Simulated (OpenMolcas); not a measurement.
# doublet H2O+, step by step

Wanted: a series of 9 runs (ROHF/3-21G, CASSCF(7,6)/3-21G, CASPT2(7,6)/3-21G, CASPT2[IPEA 0](7,6)/3-21G, SC-NEVPT2(7,6)/3-21G, PC-NEVPT2(7,6)/3-21G, MC-PDFT[tPBE](7,6)/3-21G, MRCI(7,6)/3-21G, and more) of doublet H2O+. 

The calculation is run with OpenMolcas 26.06.

1 further run of the same task is left out (set aside as unsound or not needed).

**Experimental background.**

The water molecule has been measured as vapour, isolated in solid neon, and enclosed singly in $\mathrm{C_{60}}$, where the cage alters its properties.

Infrared absorption of solid $\mathrm{H_2O@C_{60}}$ at 5 K puts the bending fundamental $\nu_2$ at $1569.2\ \mathrm{cm^{-1}}$ for ortho and $1571.0\ \mathrm{cm^{-1}}$ for para water, and the symmetric stretch $\nu_1$ at $3573.2$ and $3573.7\ \mathrm{cm^{-1}}$ respectively [2]. The antisymmetric stretch $\nu_3$, an average of two rovibrational lines, is $3659.6\ \mathrm{cm^{-1}}$ [2]. Combination bands lie at $5205.2$ ($\nu_2+\nu_3$), $6716.6$ ($2\nu_2+\nu_3$, 10 K) and $7065.8\ \mathrm{cm^{-1}}$ ($\nu_1+\nu_3$) [2]. The overtones $2\nu_2$, $3105.5\ \mathrm{cm^{-1}}$ at 10 K, and $2\nu_1$, $7027.0\ \mathrm{cm^{-1}}$, are estimates from para lines less their rotational energy [2]. Relative to free water, the cage lowers the bend and its overtone by 1.6% and the other frequencies by about 2.4% [2]. In solid neon at 6.5 K, a water band in the bending region appears at $1595.9\ \mathrm{cm^{-1}}$ [3]. Anharmonicity places the fundamentals of free water below its harmonic wavenumbers, by roughly $180\ \mathrm{cm^{-1}}$ for the stretches and $50\ \mathrm{cm^{-1}}$ for the bend, and the cage shift is additional.

The caged molecule also absorbs at $110\ \mathrm{cm^{-1}}$ through quantised motion of its centre of mass [2]. Fitted ground-state rotational constants, which absorb translation–rotation coupling, are $A=24.15\pm0.17$, $B=15.3\pm0.8$ and $C=8.48\pm0.07\ \mathrm{cm^{-1}}$ [2]. The dipole moment is $0.50\pm0.05$ D from infrared intensities, against $0.51\pm0.05$ D from earlier dielectric measurements [2]. Both are about a quarter of the free-molecule value, a reduction ascribed to the opposing dipole induced in the cage [2].

For $\mathrm{H_2{}^{17}O}$ vapour at 0.1–0.3 Pa, Lamb-dip spectroscopy gives $216698971.73\pm0.02$ MHz for the $1_{11}\leftarrow0_{00}$ line of the $(200)\leftarrow(000)$ overtone, with hyperfine structure removed [4]. This is a single rovibrational line, not the band origin. The $^{17}\mathrm{O}$ quadrupole coupling constants in the excited (200) state are $\chi_{aa}=-8.86\pm0.09$ and $\chi_{bb}=-1.86\pm0.14$ MHz, with $3\sigma$ uncertainties [4].

Electron impact gives an appearance energy of $12.6\pm0.5$ eV for $\mathrm{H_2O^+}$, measured on residual water from a copper carboxylate sample [5]. Emission from excited $\mathrm{H_2O^+}$ in high bending levels begins at $15.8\pm0.3$ eV, compared with an earlier $15.0\pm0.5$ eV [1]; these are not lowest ionisation energies.

Dissociation to $\mathrm{OH}(A\,^2\Sigma^+)$ has an emission threshold of $9.4\pm0.3$ eV, just above the thermochemical minimum, while an earlier measurement gave $9.0\pm0.3$ eV [1]. The two agree within their uncertainties. Balmer-$\alpha$ emission from the hydrogen fragment starts at $17.74\pm0.3$ eV, and emission from $\mathrm{OH^+}(A\,^3\Pi)$ at about $23.0\pm0.3$ eV [1]. The latter exceeds its thermochemical minimum by more than 1 eV, so it is better read as an onset of detectable emission than as a reaction energy.

Sources

[1] "Diagnostics of collisions between electrons and water molecules in near-ultraviolet and visible wavelengths" (2019, arXiv:1909.08878)
[2] "Infrared spectroscopy of endohedral water in C$_{60}$" (2021, arXiv:2102.06389)
[3] "Separate silicate and carbonaceous solids formed from mixed atomic and molecular species diffusing in neon ice" (2020, arXiv:2002.10728)
[4] "Hyperfine-Resolved Near-Infrared Spectra of H217O" (2021, doi:10.1021/acs.jpca.1c05681)
[5] "Electron interaction with copper(II) carboxylate compounds" (2018, doi:10.3762/bjnano.9.38)

The runs below aren't set against these values.

## (1) The system as given

H2O+ has 3 atoms, charge +1, and is taken as a doublet. SMILES of the parent species: `O`. The coordinates come from a PBE0-D4/def2-TZVP relaxation. That shape belongs to the parent species and isn't relaxed for this state.

Bond lengths: O1–H2 0.960 Å, O1–H3 0.960 Å. Angles: H2–O1–H3 105.1°.

## (2) The energy at ROHF/3-21G (run 1)

mol.xyz

```xyz
3

O     -0.302700     0.200200    -0.140600
H      0.466500     0.548400     0.315300
H     -0.163800    -0.748600    -0.174700
```

step1.inp

```
* H2O Hartree-Fock
&gateway
baslib=$CurrDir
coord=mol.xyz
basis=3-21G
group=NoSym
&seward
&scf
uhf
charge=1
spin=2
prorbitals=1 1
&rasscf
fileorb=$Project.UnaOrb
spin=2
nactel=1 0 0
inactive=4
ras2=1
outorbitals=Canonical
orblisting=Nothing
```

The basis set 3-21G is read from a file made from the Basis Set Exchange's data (not shown).

The run is started by

```
$ export MOLCAS_MEM=1860
$ pymolcas step1.inp > step1.log
```

The log of the run:

```text
--- Start Module: gateway ---
[...]
--- Stop Module: gateway /rc=_RC_ALL_IS_WELL_ ---
[...]
      Basis functions           13
[...]
--- Start Module: scf ---
[...]
       Convergence after  13 Iterations
[...]
::    Total SCF energy                                -75.1990830415
[...]
      Total spin, S                                     0.5023602216
[...]
--- Stop Module: scf /rc=_RC_ALL_IS_WELL_ ---
--- Start Module: rasscf ---
[...]
      Number of active orbitals                  1
[...]
      Spin quantum number                      0.5
[...]
      Active orbitals                            1
[...]
      Number of CSFs                             1
[...]
      Number of root(s) required                 1
[...]
      Convergence after  5 iterations
[...]
      printout of CI-coefficients larger than  0.05 for root  1
      energy=     -75.197093
      conf/sym  1     Coeff  Weight
             1  u   1.00000 1.00000
      Natural orbitals and occupation numbers for root  1
      sym 1:   1.000000
      ************************************************************************************************************************
      *                                                    Final results                                                     *
[...]
::    RASSCF root number  1 Total energy:    -75.19709255
[...]
      Total electronic charge=    9.000000
      Total            charge=    1.000000
[...]
      Dipole Moment (debye):
      Origin of the operator (angstrom)=   -0.2519    0.1666   -0.1170
                   X=  2.3336E+00               Y= -1.5434E+00               Z=  1.0839E+00           Total=  3.0004E+00
      Center of Charge (angstrom)
[...]
--- Stop Module: rasscf /rc=_RC_ALL_IS_WELL_ ---
[...]
```

It took 2.9 s on 1 thread of Intel Xeon Platinum 8259CL at 2.50GHz (Skylake/Cascade Lake), shared host; peak memory 0.37 GiB.

## (3) A single-point energy at CASSCF(7,6)/3-21G (run 2)

mol.xyz is that of step 2.

step2.input

```
* H2O CASSCF

&GATEWAY
 BasLib=$CurrDir
 Coord=mol.xyz
 Basis=3-21G
 Group=NoSym

&SEWARD

&RASSCF
 FileOrb=$CurrDir/step1.RasOrb
 Spin=2
 Nactel=7 0 0
 Inactive=1
 Ras2=6
 OrbListing=Nothing
 OrbAppear=Compact
```

The basis set 3-21G is read from a file made from the Basis Set Exchange's data (not shown).

The run is started by

```
$ export MOLCAS_MEM=1860
$ pymolcas step2.input > step2.log
```

The log of the run:

```text
--- Start Module: gateway ---
[...]
--- Stop Module: gateway /rc=_RC_ALL_IS_WELL_ ---
--- Start Module: seward ---
[...]
      Basis functions           13
--- Stop Module: seward /rc=_RC_ALL_IS_WELL_ ---
--- Start Module: rasscf ---
[...]
      Number of active orbitals                  6
[...]
      Spin quantum number                      0.5
[...]
      Active orbitals                            6
[...]
      Number of CSFs                           210
[...]
      Number of root(s) required                 1
[...]
      Convergence after 10 iterations
[...]
      printout of CI-coefficients larger than  0.05 for root  1
      energy=     -75.250469
      conf/sym  111111     Coeff  Weight
             1  222u00   0.98945 0.97901
            32  220u20   0.06290 0.00396
            44  2uduud  -0.06837 0.00467
            61  202u02   0.07281 0.00530
      Natural orbitals and occupation numbers for root  1
      sym 1:   1.998890   1.978854   1.982433   1.000000   0.018927   0.020896
      ************************************************************************************************************************
      *                                                    Final results                                                     *
[...]
::    RASSCF root number  1 Total energy:    -75.25046904
[...]
      Total electronic charge=    9.000000
      Total            charge=    1.000000
[...]
      Dipole Moment (debye):
      Origin of the operator (angstrom)=   -0.2519    0.1666   -0.1170
                   X=  2.2278E+00               Y= -1.4734E+00               Z=  1.0348E+00           Total=  2.8644E+00
      Center of Charge (angstrom)
[...]
--- Stop Module: rasscf /rc=_RC_ALL_IS_WELL_ ---
[...]
```

Run time: 2.5 s. Hardware: 1 thread of Intel Xeon Platinum 8259CL at 2.50GHz (Skylake/Cascade Lake), shared host; peak memory 0.37 GiB.

Run 3 isn't shown in full; the table further down has it.

## (4) The energy at CASPT2[IPEA 0](7,6)/3-21G (run 4)

mol.xyz is that of step 3.

step4.input

```
>>> EXPORT MOLCAS_PRINT=2

&GATEWAY
 BasLib=$CurrDir
 Coord=mol.xyz
 Basis=3-21G
 Group=NoSym

&SEWARD

&RASSCF
 FileOrb=$CurrDir/step2.RasOrb
 Spin=2
 Nactel=7 0 0
 Inactive=1
 Ras2=6
 OrbListing=Nothing
 OrbAppear=Compact

&CASPT2
 IPEA=0
 Imaginary=0.1
 Frozen=1
```

The basis set 3-21G is read from a file made from the Basis Set Exchange's data (not shown).

The run is started by

```
$ export MOLCAS_MEM=1860
$ pymolcas step4.input > step4.log
```

The log of the run:

```text
--- Start Module: gateway ---
[...]
--- Stop Module: gateway /rc=_RC_ALL_IS_WELL_ ---
[...]
      Basis functions           13
[...]
--- Start Module: rasscf ---
[...]
      Number of active orbitals                  6
[...]
      Spin quantum number                      0.5
[...]
      Active orbitals                            6
[...]
      Number of CSFs                           210
[...]
      Number of root(s) required                 1
[...]
      Convergence after  5 iterations
[...]
      printout of CI-coefficients larger than  0.05 for root  1
      energy=     -75.250469
      conf/sym  111111     Coeff  Weight
             1  222u00   0.98945 0.97901
            32  220u20   0.06289 0.00396
            44  2uduud  -0.06837 0.00467
            61  202u02   0.07280 0.00530
      Natural orbitals and occupation numbers for root  1
      sym 1:   1.998890   1.978854   1.982433   1.000000   0.018927   0.020895
      ************************************************************************************************************************
      *                                                    Final results                                                     *
[...]
::    RASSCF root number  1 Total energy:    -75.25046904
[...]
      Total electronic charge=    9.000000
      Total            charge=    1.000000
[...]
      Dipole Moment (debye):
      Origin of the operator (angstrom)=   -0.2519    0.1666   -0.1170
                   X=  2.2279E+00               Y= -1.4735E+00               Z=  1.0348E+00           Total=  2.8645E+00
      Center of Charge (angstrom)
[...]
--- Stop Module: rasscf /rc=_RC_ALL_IS_WELL_ ---
--- Start Module: caspt2 ---
[...]
      E2 (Variational):          -0.0468191567
      Total energy:             -75.2972881959
[...]
      Reference weight:           0.99007
[...]
::    CASPT2 Root  1     Total energy:    -75.29728820
[...]
```

Wall time 2.5 s (1 thread of Intel Xeon Platinum 8259CL at 2.50GHz (Skylake/Cascade Lake), shared host); peak memory 0.37 GiB.

Runs 5 to 8 aren't shown in full; the table further down has their settings and results.

## (5) The energy at MRACPF(7,6)/3-21G (run 9)

mol.xyz is that of step 4.

step9.inp

```
* H2O MR-ACPF

&GATEWAY
 BasLib=$CurrDir
 Coord=mol.xyz
 Basis=3-21G
 Group=NoSym

&SEWARD

&RASSCF
 FileOrb=$CurrDir/step2.RasOrb
 Spin=2
 Nactel=7 0 0
 Inactive=1
 Ras2=6
 OrbListing=Nothing
 OrbAppear=Compact

&MOTRA
 LumOrb
 Frozen=1

&GUGA
 Electrons=7
 Spin=2
 Inactive=0
 Active=6
 CIAll=1

&MRCI
 ACPF
```

The basis set 3-21G is read from a file made from the Basis Set Exchange's data (not shown).

The run is started by

```
$ export MOLCAS_MEM=1860
$ pymolcas step9.inp > step9.log
```

The log of the run:

```text
--- Start Module: gateway ---
[...]
--- Stop Module: gateway /rc=_RC_ALL_IS_WELL_ ---
[...]
      Basis functions           13
[...]
      Number of active orbitals                  6
[...]
      Spin quantum number                      0.5
[...]
      Active orbitals                            6
[...]
      Number of CSFs                           210
[...]
      Number of root(s) required                 1
[...]
      Convergence after  5 iterations
[...]
      printout of CI-coefficients larger than  0.05 for root  1
      energy=     -75.250469
      conf/sym  111111     Coeff  Weight
             1  222u00   0.98945 0.97901
            32  220u20   0.06289 0.00396
            44  2uduud  -0.06837 0.00467
            61  202u02   0.07280 0.00530
      Natural orbitals and occupation numbers for root  1
      sym 1:   1.998890   1.978854   1.982433   1.000000   0.018927   0.020895
      ************************************************************************************************************************
      *                                                    Final results                                                     *
[...]
::    RASSCF root number  1 Total energy:    -75.25046904
[...]
      Dipole Moment (debye):
      Origin of the operator (angstrom)=   -0.2519    0.1666   -0.1170
                   X=  2.2279E+00               Y= -1.4735E+00               Z=  1.0348E+00           Total=  2.8645E+00
      Center of Charge (angstrom)
[...]
       USE THE DEFAULT ACPF G-VALUE GFAC=  0.28571428571428570
[...]
    MR ACPF CALCULATION.
[...]
            REFERENCE CI ENERGY:   -75.25046904
[...]
        ACPF CORRELATION ENERGY:    -0.05170941
                    ACPF ENERGY:   -75.30217845
[...]
      Total electronic charge=    9.000000
      Total            charge=    1.000000
[...]
  ACPF State   1     Total energy:    -75.30217845
[...]
```

Wall time 3.3 s (1 thread of Intel Xeon Platinum 8259CL at 2.50GHz (Skylake/Cascade Lake), shared host); peak memory 0.37 GiB.

## (6) All runs side by side

```tsv
run	level	active rule	inactive	energy (Eh)	wall time
1	ROHF/3-21G	–	–	-75.197093	2.9 s
2	CASSCF(7,6)/3-21G	full valence	1	-75.250469	2.5 s
3	CASPT2(7,6)/3-21G	full valence	1	-75.296685	2.5 s
4	CASPT2[IPEA 0](7,6)/3-21G	full valence	1	-75.297288	2.5 s
5	SC-NEVPT2(7,6)/3-21G	full valence	1	-75.295405	2.5 s
6	PC-NEVPT2(7,6)/3-21G	full valence	1	-75.296304	2.7 s
7	MC-PDFT[tPBE](7,6)/3-21G	full valence	1	-75.436173	2.7 s
8	MRCI(7,6)/3-21G	full valence	1	-75.301727	2.9 s
9	MRACPF(7,6)/3-21G	full valence	1	-75.302178	3.3 s
```

## (7) What came out

| quantity | value |
| --- | --- |
| run 9, MRACPF(7,6)/3-21G: total energy | -75.30218 Eh |

What this shows: Below the ROHF energy at the same shape and in the same basis (3-21G): CASSCF(7,6) -53.4 mEh; CASPT2(7,6) -99.6 mEh; CASPT2[IPEA 0](7,6) -100.2 mEh; SC-NEVPT2(7,6) -98.3 mEh; PC-NEVPT2(7,6) -99.2 mEh; MRCI(7,6) -104.6 mEh. Active-space methods hold only the correlation inside their space unless a perturbation or CI step follows. All runs together took 25 s, the longest 3.3 s.
